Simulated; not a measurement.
RbAu: computed property card

RbAu:
```xyz
2
Lattice="4.0962 0.0000 0.0000 0.0000 4.0962 0.0000 0.0000 0.0000 4.0962" Properties=species:S:1:pos:R:3 pbc="T T T"
Rb     2.0481     2.0481     2.0481
Au     0.0000     0.0000     0.0000
```

Space group Pm-3m (No. 221), CsCl type; conventional cell a = b = c = 4.0962 Å, α = β = γ = 90.00°.

Method: plane-wave PAW r²SCAN. The cell and atoms are relaxed at this level. Other levels are named where they apply.

### Cell and energy

- Volume per atom: 34.37 Å³
- Density: 6.82 g/cm³
- Formation energy from the elements (no fitted shifts): -0.30 eV/atom

### Electronic structure

* **Band gap**: 0.53 eV (indirect)
* **Valence-band maximum**: at R
* **Conduction-band minimum**: at X (3 equivalent valleys)
* **Smallest direct gap on the standard path**: 1.91 eV
* **Electron effective mass**: 0.13, 0.50, 0.50 mₑ (principal values)
* **Electron effective mass with spin–orbit coupling**: 0.13, 0.50, 0.50 mₑ (principal values)
* **Hole effective mass**: 0.18 mₑ (isotropic)
* **Hole effective mass with spin–orbit coupling**: 0.18 mₑ (isotropic)
* **HSE06 gap on the r²SCAN cell**: 0.30 eV
* **Gap with spin–orbit coupling**: 0.49 eV
* **Z2 indices of the occupied bands with spin–orbit coupling**: 0;(000)

### Mechanics

* **Bulk modulus (Birch–Murnaghan fit)**: 16.0 GPa
* **Pressure derivative B′**: 5.0

### Charges

Bader charges: Rb +0.78, Au -0.78 e

Measured values beside these (the calculation is for a static lattice, so differences also hold thermal and zero-point effects unless the basis says static lattice):

| quantity | measured | r²SCAN | basis and source |
|---|---|---|---|
| gap (eV) | 2.50 | 0.53 (0.49 with spin–orbit coupling); HSE06 0.30 | room temperature; as given in M. J. van Setten, M. Giantomassi, X. Gonze et al., Physical review. B. (2017), arXiv:1709.07349 |

The first step of the workflow began from a Materials Project structure, measured or hypothetical; the Crystallography Open Database files this formula in space group No. 221, but the cells were not matched. Whether it is the stable phase at ambient conditions was not checked. The cell was relaxed with r²SCAN under the symmetry of its start; whether a distortion lowers the energy is not shown. The references are the lowest solids computed at this level, not always the standard phases. Scalar-relativistic: spin–orbit coupling is off unless named, which matters more the heavier the elements.

Potentials: the later of the program's two PAW sets.
